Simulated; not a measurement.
# BeH+ (singlet): PBE-QIDH, RKS PBE0, RPA-PBE over a scan of the distance Be1–H2, cc-pVQZ

Aim: run BeH+ (singlet) with these functionals over a scan of the distance Be1–H2, and hold them against the top wave-function level at the same points.

Program: an electronic-structure code, Gaussian basis. Level of theory: cc-pVQZ, all electrons in the functionals, frozen cores in the correlation of double hybrids and RPA. These are calculated values, not measurements.

To be run: PBE-QIDH, RKS PBE0, RPA-PBE, at 1.068 Å; 1.222 Å; 1.327 Å; 1.443 Å; 1.594 Å; 1.786 Å; 2.085 Å; 2.515 Å; 2.982 Å; 3.656 Å; 4.414 Å (not every functional at every point).

41 further runs of the same task are left out: 21 for a known fault of the program, 15 that didn't finish, 5 set aside as unsound or not needed. Runs told in other sessions of the task aren't counted.

### 1 The system

The geometry derives from a PBE0/def2-TZVP stationary point (not a proven minimum). One bond is set to the value named and the two fragments are kept rigid.

2 atoms, charge 1, spin multiplicity 1.

Atoms are counted from 1 here; the program's logs count them from 0.

Bond lengths: Be1–H2 1.327 Å.

No dispersion term is added.

The geometry shown and the zero of energy belong to the point 1.327 Å. The yardstick, FCI, and other wave-function levels (R restricted, U unrestricted, valence and pair active spaces) come from earlier runs.

### 2 PBE-QIDH, 1.068 Å

Contents of in.yaml:

```yaml
crystal:
  periodic: [false, false, false]
  atoms:
    - {symbol: Be, position_ang: [0.000000, 0.000000, 0.000000]}
    - {symbol: H, position_ang: [0.000000, 0.000000, 1.068000]}
basis:
  gaussian: {orbitals: cc-pVQZ}
total_charge: 1
hamiltonian: {xc: {name: PBE-QIDH}}
correlation: {electrons: outside_noble_gas}
```

On the command line:

```console
$ dft run in.yaml --threads 1 --pin off --events-out ev --progress --plain --max-ram 2393MiB
```

What it wrote:

```text
Functional definition: PBE-QIDH
  name "PBE-QIDH"
  cite "Brémond, Sancho-García, Pérez-Jiménez & Adamo, J. Chem. Phys. 141, 031101 (2014) doi:10.1063/1.4890314"
  cite "Perdew, Burke & Ernzerhof, Phys. Rev. Lett. 77, 3865 (1996) doi:10.1103/PhysRevLett.77.3865"
  parameter a = 3^(-1/3)
  parameter c = 1/3
  exchange = (1 - a)*pbe_x + a*exact_x
  correlation = (1 - c)*pbe_c + c*(mp2_os + mp2_ss)
512 factors; integrals over basis functions are off by at most 1.4e-3 eV
mean field evaluation 1: about -404.5347 eV, gradient 1.2e1 eV
mean field evaluation 2: about -404.5344 eV, gradient 1.2e1 eV
mean field evaluation 4: about -404.8032 eV, gradient 3.3e-1 eV
mean field evaluation 8: about -404.8043 eV, gradient 4.5e-3 eV
mean field -404.80432260 eV, -14.8762844694 hartree, gradient 1.4e-6 eV, S^2 0.000000; 0 other end points of the search recorded, 0 dependent functions left out
1 core orbitals not correlated: weight in the atoms' cores, before any rotation towards them, 1.000 or more for the frozen orbitals, at most 0.000 for the correlated occupied ones
reference -404.80432921 eV, -14.8762847123 hartree; 1, 1 occupied and 83, 83 virtual orbitals, 512 factors
second order -0.96339870 eV of doubles, -0.00000000 eV of singles
Total energy: -405.12546211 eV, -14.8880861287 hartree
```

Wall time 0.66 s (1 thread of Intel Xeon at 2.80GHz, shared host).

### 3 PBE-QIDH, 1.222 Å

Edit in.yaml of step 2 so:

```diff
@@ -4,3 +4,3 @@
     - {symbol: Be, position_ang: [0.000000, 0.000000, 0.000000]}
-    - {symbol: H, position_ang: [0.000000, 0.000000, 1.068000]}
+    - {symbol: H, position_ang: [0.000000, 0.000000, 1.222000]}
 basis:
```

Launched as before.

What it wrote, shortened:

```text
Functional definition: PBE-QIDH
  name "PBE-QIDH"
  cite "Brémond, Sancho-García, Pérez-Jiménez & Adamo, J. Chem. Phys. 141, 031101 (2014) doi:10.1063/1.4890314"
  cite "Perdew, Burke & Ernzerhof, Phys. Rev. Lett. 77, 3865 (1996) doi:10.1103/PhysRevLett.77.3865"
[...]
511 factors; integrals over basis functions are off by at most 1.0e-3 eV
[...]
mean field -405.45129746 eV, -14.9000603570 hartree, gradient 1.7e-6 eV, S^2 0.000000; 0 other end points of the search recorded, 0 dependent functions left out
1 core orbitals not correlated: weight in the atoms' cores, before any rotation towards them, 1.000 or more for the frozen orbitals, at most 0.000 for the correlated occupied ones
reference -405.45130475 eV, -14.9000606248 hartree; 1, 1 occupied and 83, 83 virtual orbitals, 511 factors
second order -0.96353006 eV of doubles, -0.00000000 eV of singles
Total energy: -405.77248143 eV, -14.9118636502 hartree
```

Wall time 0.69 s (1 thread of Intel Xeon at 2.80GHz, shared host).

### 4 PBE-QIDH, 1.327 Å

Edit in.yaml of step 3 so:

```diff
@@ -4,3 +4,3 @@
     - {symbol: Be, position_ang: [0.000000, 0.000000, 0.000000]}
-    - {symbol: H, position_ang: [0.000000, 0.000000, 1.222000]}
+    - {symbol: H, position_ang: [0.000000, 0.000000, 1.327000]}
 basis:
```

Same command.

What it wrote, shortened:

```text
Functional definition: PBE-QIDH
  name "PBE-QIDH"
  cite "Brémond, Sancho-García, Pérez-Jiménez & Adamo, J. Chem. Phys. 141, 031101 (2014) doi:10.1063/1.4890314"
  cite "Perdew, Burke & Ernzerhof, Phys. Rev. Lett. 77, 3865 (1996) doi:10.1103/PhysRevLett.77.3865"
[...]
509 factors; integrals over basis functions are off by at most 1.3e-3 eV
[...]
mean field -405.51910551 eV, -14.9025522566 hartree, gradient 1.6e-6 eV, S^2 0.000000; 0 other end points of the search recorded, 0 dependent functions left out
1 core orbitals not correlated: weight in the atoms' cores, before any rotation towards them, 1.000 or more for the frozen orbitals, at most 0.000 for the correlated occupied ones
reference -405.51911334 eV, -14.9025525444 hartree; 1, 1 occupied and 83, 83 virtual orbitals, 509 factors
second order -0.97148436 eV of doubles, -0.00000000 eV of singles
Total energy: -405.84294145 eV, -14.9144530082 hartree
```

Wall time 0.69 s (1 thread of Intel Xeon at 2.80GHz, shared host).

### 5 PBE-QIDH, 1.443 Å

Edit in.yaml of step 4 so:

```diff
@@ -4,3 +4,3 @@
     - {symbol: Be, position_ang: [0.000000, 0.000000, 0.000000]}
-    - {symbol: H, position_ang: [0.000000, 0.000000, 1.327000]}
+    - {symbol: H, position_ang: [0.000000, 0.000000, 1.443000]}
 basis:
```

The command is unchanged.

What it wrote, shortened:

```text
Functional definition: PBE-QIDH
  name "PBE-QIDH"
  cite "Brémond, Sancho-García, Pérez-Jiménez & Adamo, J. Chem. Phys. 141, 031101 (2014) doi:10.1063/1.4890314"
  cite "Perdew, Burke & Ernzerhof, Phys. Rev. Lett. 77, 3865 (1996) doi:10.1103/PhysRevLett.77.3865"
[...]
507 factors; integrals over basis functions are off by at most 1.4e-3 eV
[...]
mean field -405.38836193 eV, -14.8977475189 hartree, gradient 1.9e-6 eV, S^2 0.000000; 0 other end points of the search recorded, 0 dependent functions left out
1 core orbitals not correlated: weight in the atoms' cores, before any rotation towards them, 1.000 or more for the frozen orbitals, at most 0.000 for the correlated occupied ones
reference -405.38837041 eV, -14.8977478306 hartree; 1, 1 occupied and 83, 83 virtual orbitals, 507 factors
second order -0.98836099 eV of doubles, -0.00000000 eV of singles
Total energy: -405.71782408 eV, -14.9098550294 hartree
```

It took 0.66 s on 1 thread of Intel Xeon at 2.80GHz, shared host.

From 1.327 Å: +0.125 eV.

### 6 PBE-QIDH, 1.594 Å

Edit in.yaml of step 5 so:

```diff
@@ -4,3 +4,3 @@
     - {symbol: Be, position_ang: [0.000000, 0.000000, 0.000000]}
-    - {symbol: H, position_ang: [0.000000, 0.000000, 1.443000]}
+    - {symbol: H, position_ang: [0.000000, 0.000000, 1.594000]}
 basis:
```

Launched as before.

What it wrote, shortened:

```text
Functional definition: PBE-QIDH
  name "PBE-QIDH"
  cite "Brémond, Sancho-García, Pérez-Jiménez & Adamo, J. Chem. Phys. 141, 031101 (2014) doi:10.1063/1.4890314"
  cite "Perdew, Burke & Ernzerhof, Phys. Rev. Lett. 77, 3865 (1996) doi:10.1103/PhysRevLett.77.3865"
[...]
505 factors; integrals over basis functions are off by at most 1.4e-3 eV
[...]
mean field -405.03111170 eV, -14.8846188149 hartree, gradient 2.0e-6 eV, S^2 0.000000; 0 other end points of the search recorded, 0 dependent functions left out
1 core orbitals not correlated: weight in the atoms' cores, before any rotation towards them, 1.000 or more for the frozen orbitals, at most 0.000 for the correlated occupied ones
reference -405.03112093 eV, -14.8846191542 hartree; 1, 1 occupied and 83, 83 virtual orbitals, 505 factors
second order -1.02358777 eV of doubles, -0.00000000 eV of singles
Total energy: -405.37231685 eV, -14.8971578731 hartree
```

It took 0.66 s on 1 thread of Intel Xeon at 2.80GHz, shared host.

From 1.327 Å: +0.471 eV.

### 7 PBE-QIDH, 1.786 Å

Contents of in.yaml:

```yaml
crystal:
  periodic: [false, false, false]
  atoms:
    - {symbol: Be, position_ang: [0.000000, 0.000000, 0.000000]}
    - {symbol: H, position_ang: [0.000000, 0.000000, 1.786000]}
basis:
  gaussian: {orbitals: cc-pVQZ}
total_charge: 1
magnetization: {spin_polarized: true, initial_magnetization: 0}
hamiltonian: {xc: {name: PBE-QIDH}}
correlation: {electrons: outside_noble_gas}
```

Same command.

What it wrote, shortened:

```text
Functional definition: PBE-QIDH
  name "PBE-QIDH"
  cite "Brémond, Sancho-García, Pérez-Jiménez & Adamo, J. Chem. Phys. 141, 031101 (2014) doi:10.1063/1.4890314"
  cite "Perdew, Burke & Ernzerhof, Phys. Rev. Lett. 77, 3865 (1996) doi:10.1103/PhysRevLett.77.3865"
[...]
509 factors; integrals over basis functions are off by at most 1.3e-3 eV
[...]
mean field -404.43746700 eV, -14.8628027746 hartree, gradient 1.5e-6 eV, S^2 0.063616; 3 other end points of the search recorded, 0 dependent functions left out
1 core orbitals not correlated: weight in the atoms' cores, before any rotation towards them, 1.000 or more for the frozen orbitals, at most 0.000 for the correlated occupied ones
reference -404.43747744 eV, -14.8628031585 hartree; 1, 1 occupied and 83, 83 virtual orbitals, 509 factors
second order -1.00524796 eV of doubles, -0.00000000 eV of singles
Total energy: -404.77256010 eV, -14.8751172189 hartree
```

It took 2.1 s on 1 thread of Intel Xeon at 2.80GHz, shared host.

From the report: ⟨S²⟩ of the determinant 0.064 (pure singlet: 0.00).

From 1.327 Å: +1.070 eV.

### 8 PBE-QIDH, 2.085 Å

Edit in.yaml of step 7 so:

```diff
@@ -4,3 +4,3 @@
     - {symbol: Be, position_ang: [0.000000, 0.000000, 0.000000]}
-    - {symbol: H, position_ang: [0.000000, 0.000000, 1.786000]}
+    - {symbol: H, position_ang: [0.000000, 0.000000, 2.085000]}
 basis:
```

Same command.

What it wrote, shortened:

```text
Functional definition: PBE-QIDH
  name "PBE-QIDH"
  cite "Brémond, Sancho-García, Pérez-Jiménez & Adamo, J. Chem. Phys. 141, 031101 (2014) doi:10.1063/1.4890314"
  cite "Perdew, Burke & Ernzerhof, Phys. Rev. Lett. 77, 3865 (1996) doi:10.1103/PhysRevLett.77.3865"
[...]
506 factors; integrals over basis functions are off by at most 1.1e-3 eV
[...]
mean field -403.75400891 eV, -14.8376861533 hartree, gradient 1.2e-6 eV, S^2 0.578776; 2 other end points of the search recorded, 0 dependent functions left out
1 core orbitals not correlated: weight in the atoms' cores, before any rotation towards them, 1.000 or more for the frozen orbitals, at most 0.000 for the correlated occupied ones
reference -403.75402107 eV, -14.8376866001 hartree; 1, 1 occupied and 83, 83 virtual orbitals, 506 factors
second order -0.40349169 eV of doubles, -0.00000000 eV of singles
Total energy: -403.88851830 eV, -14.8426292822 hartree
```

It took 1.7 s on 1 thread of Intel Xeon at 2.80GHz, shared host.

From the report: ⟨S²⟩ of the determinant 0.579 (pure singlet: 0.00). The determinant of PBE-QIDH (⟨S²⟩ 0.58) is far from a pure spin state, so its energy mixes those of several spin states; that is harmless only where they are near-degenerate.

From 1.327 Å: +1.954 eV.

### 9 PBE-QIDH, 2.515 Å

Edit in.yaml of step 8 so:

```diff
@@ -4,3 +4,3 @@
     - {symbol: Be, position_ang: [0.000000, 0.000000, 0.000000]}
-    - {symbol: H, position_ang: [0.000000, 0.000000, 2.085000]}
+    - {symbol: H, position_ang: [0.000000, 0.000000, 2.515000]}
 basis:
```

Same command.

What it wrote, shortened:

```text
Functional definition: PBE-QIDH
  name "PBE-QIDH"
  cite "Brémond, Sancho-García, Pérez-Jiménez & Adamo, J. Chem. Phys. 141, 031101 (2014) doi:10.1063/1.4890314"
  cite "Perdew, Burke & Ernzerhof, Phys. Rev. Lett. 77, 3865 (1996) doi:10.1103/PhysRevLett.77.3865"
[...]
501 factors; integrals over basis functions are off by at most 1.6e-3 eV
[...]
mean field -403.26776229 eV, -14.8198169195 hartree, gradient 2.1e-6 eV, S^2 0.847063; 2 other end points of the search recorded, 0 dependent functions left out
1 core orbitals not correlated: weight in the atoms' cores, before any rotation towards them, 1.000 or more for the frozen orbitals, at most 0.000 for the correlated occupied ones
reference -403.26777525 eV, -14.8198173958 hartree; 1, 1 occupied and 83, 83 virtual orbitals, 501 factors
second order -0.13533713 eV of doubles, -0.00000000 eV of singles
Total energy: -403.31288763 eV, -14.8214752450 hartree
```

Wall time 1.4 s (1 thread of Intel Xeon at 2.80GHz, shared host).

From the report: ⟨S²⟩ of the determinant 0.847 (pure singlet: 0.00). The determinant of PBE-QIDH (⟨S²⟩ 0.85) is far from a pure spin state, so its energy mixes those of several spin states; that is harmless only where they are near-degenerate.

From 1.327 Å: +2.530 eV.

### 10 PBE-QIDH, 2.982 Å

Edit in.yaml of step 9 so:

```diff
@@ -4,3 +4,3 @@
     - {symbol: Be, position_ang: [0.000000, 0.000000, 0.000000]}
-    - {symbol: H, position_ang: [0.000000, 0.000000, 2.515000]}
+    - {symbol: H, position_ang: [0.000000, 0.000000, 2.982000]}
 basis:
```

Same command.

What it wrote, shortened:

```text
Functional definition: PBE-QIDH
  name "PBE-QIDH"
  cite "Brémond, Sancho-García, Pérez-Jiménez & Adamo, J. Chem. Phys. 141, 031101 (2014) doi:10.1063/1.4890314"
  cite "Perdew, Burke & Ernzerhof, Phys. Rev. Lett. 77, 3865 (1996) doi:10.1103/PhysRevLett.77.3865"
[...]
497 factors; integrals over basis functions are off by at most 1.3e-3 eV
[...]
mean field -403.02772248 eV, -14.8109956192 hartree, gradient 2.7e-6 eV, S^2 0.947431; 2 other end points of the search recorded, 0 dependent functions left out
1 core orbitals not correlated: weight in the atoms' cores, before any rotation towards them, 1.000 or more for the frozen orbitals, at most 0.000 for the correlated occupied ones
reference -403.02773547 eV, -14.8109960966 hartree; 1, 1 occupied and 83, 83 virtual orbitals, 497 factors
second order -0.04984151 eV of doubles, -0.00000000 eV of singles
Total energy: -403.04434931 eV, -14.8116066438 hartree
```

Run time: 1.3 s. Hardware: 1 thread of Intel Xeon at 2.80GHz, shared host.

From the report: ⟨S²⟩ of the determinant 0.947 (pure singlet: 0.00). The determinant of PBE-QIDH (⟨S²⟩ 0.95) is far from a pure spin state, so its energy mixes those of several spin states; that is harmless only where they are near-degenerate.

From 1.327 Å: +2.799 eV.

### 11 PBE-QIDH, 3.656 Å

Edit in.yaml of step 10 so:

```diff
@@ -4,3 +4,3 @@
     - {symbol: Be, position_ang: [0.000000, 0.000000, 0.000000]}
-    - {symbol: H, position_ang: [0.000000, 0.000000, 2.982000]}
+    - {symbol: H, position_ang: [0.000000, 0.000000, 3.656000]}
 basis:
```

Launched as before.

What it wrote, shortened:

```text
Functional definition: PBE-QIDH
  name "PBE-QIDH"
  cite "Brémond, Sancho-García, Pérez-Jiménez & Adamo, J. Chem. Phys. 141, 031101 (2014) doi:10.1063/1.4890314"
  cite "Perdew, Burke & Ernzerhof, Phys. Rev. Lett. 77, 3865 (1996) doi:10.1103/PhysRevLett.77.3865"
[...]
497 factors; integrals over basis functions are off by at most 1.2e-3 eV
[...]
mean field -402.90635667 eV, -14.8065355079 hartree, gradient 5.4e-6 eV, S^2 0.991189; 3 other end points of the search recorded, 0 dependent functions left out
1 core orbitals not correlated: weight in the atoms' cores, before any rotation towards them, 1.000 or more for the frozen orbitals, at most 0.000 for the correlated occupied ones
reference -402.90637059 eV, -14.8065360194 hartree; 1, 1 occupied and 83, 83 virtual orbitals, 497 factors
second order -0.01024875 eV of doubles, -0.00000000 eV of singles
Total energy: -402.90978684 eV, -14.8066615643 hartree
```

Run time: 1.5 s. Hardware: 1 thread of Intel Xeon at 2.80GHz, shared host.

From the report: ⟨S²⟩ of the determinant 0.991 (pure singlet: 0.00). The determinant of PBE-QIDH (⟨S²⟩ 0.99) is far from a pure spin state, so its energy mixes those of several spin states; that is harmless only where they are near-degenerate.

From 1.327 Å: +2.933 eV.

### 12 PBE-QIDH, 4.414 Å

Edit in.yaml of step 11 so:

```diff
@@ -4,3 +4,3 @@
     - {symbol: Be, position_ang: [0.000000, 0.000000, 0.000000]}
-    - {symbol: H, position_ang: [0.000000, 0.000000, 3.656000]}
+    - {symbol: H, position_ang: [0.000000, 0.000000, 4.414000]}
 basis:
```

The command is unchanged.

What it wrote, shortened:

```text
Functional definition: PBE-QIDH
  name "PBE-QIDH"
  cite "Brémond, Sancho-García, Pérez-Jiménez & Adamo, J. Chem. Phys. 141, 031101 (2014) doi:10.1063/1.4890314"
  cite "Perdew, Burke & Ernzerhof, Phys. Rev. Lett. 77, 3865 (1996) doi:10.1103/PhysRevLett.77.3865"
[...]
497 factors; integrals over basis functions are off by at most 1.3e-3 eV
[...]
mean field -402.87665931 eV, -14.8054441501 hartree, gradient 2.3e-6 eV, S^2 0.999092; 3 other end points of the search recorded, 0 dependent functions left out
1 core orbitals not correlated: weight in the atoms' cores, before any rotation towards them, 1.000 or more for the frozen orbitals, at most 0.000 for the correlated occupied ones
reference -402.87667422 eV, -14.8054446978 hartree; 1, 1 occupied and 83, 83 virtual orbitals, 497 factors
second order -0.00163854 eV of doubles, -0.00000000 eV of singles
Total energy: -402.87722040 eV, -14.8054647696 hartree
```

Wall time 1.7 s (1 thread of Intel Xeon at 2.80GHz, shared host).

From the report: ⟨S²⟩ of the determinant 0.999 (pure singlet: 0.00). The determinant of PBE-QIDH (⟨S²⟩ 1.00) is far from a pure spin state, so its energy mixes those of several spin states; that is harmless only where they are near-degenerate.

From 1.327 Å: +2.966 eV.

### 13 RKS PBE0, 1.786 Å

Contents of in.yaml:

```yaml
crystal:
  periodic: [false, false, false]
  atoms:
    - {symbol: Be, position_ang: [0.000000, 0.000000, 0.000000]}
    - {symbol: H, position_ang: [0.000000, 0.000000, 1.786000]}
basis:
  gaussian: {orbitals: cc-pVQZ}
total_charge: 1
hamiltonian: {xc: {name: PBE0}}
```

Launched as before.

What it wrote:

```text
Functional definition: PBE0
  name "PBE0"
  cite "Adamo & Barone, J. Chem. Phys. 110, 6158 (1999) doi:10.1063/1.478522"
  cite "Perdew, Burke & Ernzerhof, Phys. Rev. Lett. 77, 3865 (1996) doi:10.1103/PhysRevLett.77.3865"
  parent pbe
  parameter a = 0.25
  parameter kappa = 0.804
  parameter beta = 0.06672455060314922
  exchange = (1 - a)*pbe_x(kappa = kappa, mu = beta*pi^2/3) + a*exact_x
  correlation = pbe_c(beta = beta)
252 factors; their error is unknown
mean field evaluation 1: about -403.8659 eV, gradient 1.3e1 eV
mean field evaluation 2: about -403.9698 eV, gradient 1.1e1 eV
mean field evaluation 4: about -404.9428 eV, gradient 1.1e-1 eV
mean field evaluation 8: about -404.9361 eV, gradient 7.7e-3 eV
mean field -404.93606521 eV, -14.8811259209 hartree, gradient 8.8e-5 eV, S^2 0.000000; 0 other end points of the search recorded, 0 dependent functions left out
reference -404.93609016 eV, -14.8811268377 hartree; 2, 2 occupied and 83, 83 virtual orbitals, 252 factors
Total energy: -404.93609016 eV, -14.8811268377 hartree
```

Wall time 0.36 s (1 thread of Intel Xeon at 2.80GHz, shared host).

### 14 RKS PBE0, 2.085 Å

Contents of in.yaml:

```yaml
crystal:
  periodic: [false, false, false]
  atoms:
    - {symbol: Be, position_ang: [0.000000, 0.000000, 0.000000]}
    - {symbol: H, position_ang: [0.000000, 0.000000, 2.085000]}
basis:
  gaussian: {orbitals: cc-pVQZ}
total_charge: 1
hamiltonian: {xc: {name: PBE0}}
```

Same command.

What it wrote:

```text
Functional definition: PBE0
  name "PBE0"
  cite "Adamo & Barone, J. Chem. Phys. 110, 6158 (1999) doi:10.1063/1.478522"
  cite "Perdew, Burke & Ernzerhof, Phys. Rev. Lett. 77, 3865 (1996) doi:10.1103/PhysRevLett.77.3865"
  parent pbe
  parameter a = 0.25
  parameter kappa = 0.804
  parameter beta = 0.06672455060314922
  exchange = (1 - a)*pbe_x(kappa = kappa, mu = beta*pi^2/3) + a*exact_x
  correlation = pbe_c(beta = beta)
252 factors; their error is unknown
mean field evaluation 1: about -402.6937 eV, gradient 1.3e1 eV
mean field evaluation 2: about -401.6861 eV, gradient 1.5e1 eV
mean field evaluation 4: about -404.0643 eV, gradient 4.9e-1 eV
mean field evaluation 8: about -404.0591 eV, gradient 7.7e-4 eV
mean field -404.05914484 eV, -14.8488996919 hartree, gradient 3.0e-5 eV, S^2 0.000000; 0 other end points of the search recorded, 0 dependent functions left out
reference -404.05917170 eV, -14.8489006787 hartree; 2, 2 occupied and 83, 83 virtual orbitals, 252 factors
Total energy: -404.05917170 eV, -14.8489006787 hartree
```

It took 0.33 s on 1 thread of Intel Xeon at 2.80GHz, shared host.

### 15 RKS PBE0, 2.515 Å

Contents of in.yaml:

```yaml
crystal:
  periodic: [false, false, false]
  atoms:
    - {symbol: Be, position_ang: [0.000000, 0.000000, 0.000000]}
    - {symbol: H, position_ang: [0.000000, 0.000000, 2.515000]}
basis:
  gaussian: {orbitals: cc-pVQZ}
total_charge: 1
hamiltonian: {xc: {name: PBE0}}
```

Launched as before.

What it wrote:

```text
Functional definition: PBE0
  name "PBE0"
  cite "Adamo & Barone, J. Chem. Phys. 110, 6158 (1999) doi:10.1063/1.478522"
  cite "Perdew, Burke & Ernzerhof, Phys. Rev. Lett. 77, 3865 (1996) doi:10.1103/PhysRevLett.77.3865"
  parent pbe
  parameter a = 0.25
  parameter kappa = 0.804
  parameter beta = 0.06672455060314922
  exchange = (1 - a)*pbe_x(kappa = kappa, mu = beta*pi^2/3) + a*exact_x
  correlation = pbe_c(beta = beta)
252 factors; their error is unknown
mean field evaluation 1: about -401.0246 eV, gradient 1.5e1 eV
mean field evaluation 2: about -398.8096 eV, gradient 1.6e1 eV
mean field evaluation 4: about -402.9600 eV, gradient 2.3e0 eV
mean field evaluation 8: about -402.9996 eV, gradient 2.1e-2 eV
mean field -402.99955996 eV, -14.8099606655 hartree, gradient 1.5e-5 eV, S^2 0.000000; 0 other end points of the search recorded, 0 dependent functions left out
reference -402.99958811 eV, -14.8099617000 hartree; 2, 2 occupied and 83, 83 virtual orbitals, 252 factors
Total energy: -402.99958811 eV, -14.8099617000 hartree
```

Run time: 0.33 s. Hardware: 1 thread of Intel Xeon at 2.80GHz, shared host.

(Continued in part 2 of 2.)
